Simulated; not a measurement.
# AlSiH (singlet): trial inputs and their diagnosis at scale of all distances = 1.000

2 inputs are run for AlSiH (singlet) as typed; the log has to tell whether the result can be used and what must change.

The runs use an electronic-structure code, Gaussian basis; the settings change from run to run.

19 further runs of the same task are left out: 2 for a known fault of the program, 14 that didn't finish, 3 set aside as unsound or not needed.

## Step 1: The geometry

The geometry derives from a PBE0/def2-TZVP stationary point (not a proven minimum). All distances are scaled together.

3 atoms, charge 0, spin multiplicity 1.

Atoms are counted from 1 here; the program's logs count them from 0.

Bond lengths: Si1–Al2 2.354 Å, Al2–H3 1.595 Å. Angles: Si1–Al2–H3 180.0°.

Geometry (Å):

```tsv
atom	x (Å)	y (Å)	z (Å)
Si1	0.00000	0.00000	2.10080
Al2	0.00000	0.00000	-0.25300
H3	0.00000	0.00000	-1.84780
```

## Step 2: Input 1

The input, in.yaml:

```yaml
crystal:
  periodic: [false, false, false]
  atoms:
    - {symbol: Si, position_ang: [0.000000, 0.000000, 2.100805]}
    - {symbol: Al, position_ang: [0.000000, 0.000000, -0.252999]}
    - {symbol: H, position_ang: [0.000000, 0.000000, -1.847805]}
basis:
  gaussian: {orbitals: 6-31G}
correlation: {method: fic_mrcisd_q, electrons: valence, active_space: {window: {electrons: 2, orbitals: 2}, states: [{multiplicity: 1, weights: [0]}]}}
```

Command:

```
dft run in.yaml --threads 1 --pin off --events-out ev --progress --plain --max-ram 2393MiB
```

Output:

```text
Error: set 0 asks for 1 states and needs as many positive weights; it has [0.0]
```

It took 0.03 s on 1 thread of Arm Neoverse V2, shared host.

What is wrong: The run was refused. The list of states asked for (weights, spin or count) can't be met. Cure: mend what the message names.

## Step 3: Input 2

The input, in.yaml:

```yaml
crystal:
  periodic: [false, false, false]
  atoms:
    - {symbol: Si, position_ang: [0.000000, 0.000000, 2.100805]}
    - {symbol: Al, position_ang: [0.000000, 0.000000, -0.252999]}
    - {symbol: H, position_ang: [0.000000, 0.000000, -1.847805]}
basis:
  gaussian: {orbitals: STO-3G}
correlation: {method: fic_mrcisd_q, electrons: valence, active_space: {window: {electrons: 2, orbitals: 2}, states: [{multiplicity: 1, irrep: T2g, weights: [1]}]}}
scf: {lower_state_search: full}
```

The command is unchanged.

Output:

```text
Functional definition: HF
  name "HF"
  cite "Fock, Z. Phys. 61, 126 (1930) doi:10.1007/BF01340294"
  parent pbe
  exchange = exact_x
  correlation = 0
305 factors; integrals over basis functions are off by at most 2.7e-8 eV
mean field evaluation 1: about -14283.7696 eV, gradient 1.4e1 eV
mean field evaluation 2: about -14283.7707 eV, gradient 1.4e1 eV
mean field evaluation 4: about -14284.6991 eV, gradient 1.0e0 eV
mean field evaluation 8: about -14284.7072 eV, gradient 1.1e-6 eV
mean field evaluation 16: about -14276.7800 eV, gradient 3.6e1 eV
mean field evaluation 32: about -14284.7072 eV, gradient 2.3e-6 eV
mean field -14284.70720855 eV, -524.9533073920 hartree, gradient 2.4e-6 eV, S^2 0.000000; 4 other end points of the search recorded, 0 dependent functions left out; unrestricted orbitals would lower it
reference -14284.70720855 eV, -524.9533073920 hartree; 14, 14 occupied and 5, 5 virtual orbitals, 305 factors
Error: the irrep T2g is not accepted for these orbitals, which take A1, B1, B2, A2, or 1 to 4
```

Wall time 0.12 s (1 thread of Arm Neoverse V2, shared host).

What is wrong: The run stopped with an error. The symmetry label isn't in the molecule's group. Cure: name an irrep that the log lists.

## Step 4: How the runs ended

```tsv
input	level	ended	cause	time
1	MRCISD+Q(2,2)/6-31G	refused	the list of states asked for (weights, spin or count) can't be met	0.03 s
2	MRCISD+Q(2,2)/STO-3G	stopped by an error	the symmetry label isn't in the molecule's group	0.12 s
```

1 refused, 1 stopped by an error.
